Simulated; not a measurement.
With PBE in a plane-wave PAW code, ZrSe$_{2}$ in the CdI2 type structure (P-3m1) relaxes to a = 3.801 Å, c = 6.890 Å. Zr has 6 nearest neighbours from 2.71 Å (octahedral); Se has 3 nearest neighbours from 2.71 Å (trigonal pyramidal). Its formation energy from the elements is -1.36 eV/atom, with no fitted shifts.

It is gapped at this level: 0.41 eV (indirect). The valence maximum lies at Γ and the conduction minimum at L (3 equivalent valleys).

Measured, for comparison: gap (eV) 1.18 [fundamental, indirect; temperature not stated; sources disagree; as given in Miłosz Rybak, Tomasz Woźniak, Magdalena Birowska et al., Nanomaterials (2022), arXiv:2210.12074] against 0.41 (no spin–orbit coupling); a (Å) 3.770 [temperature not stated; as given in Torbjörn Björkman, The Journal of Chemical Physics (2014), arXiv:1406.2436] against 3.801; c (Å) 6.122 [temperature not stated; as given in Torbjörn Björkman, The Journal of Chemical Physics (2014), arXiv:1406.2436] against 6.890. The calculation is for a static lattice.

Symmetry was held in the PBE relaxation. No spin polarisation was allowed. A crystal of weakly bound layers computed without a dispersion correction: the cell and the soft elastic constants depend strongly on that. The references are the lowest solids computed at this level, not always the standard phases. Scalar-relativistic: spin–orbit coupling is off unless named, which matters more the heavier the elements.

Potentials: the earlier of the program's two PAW sets.
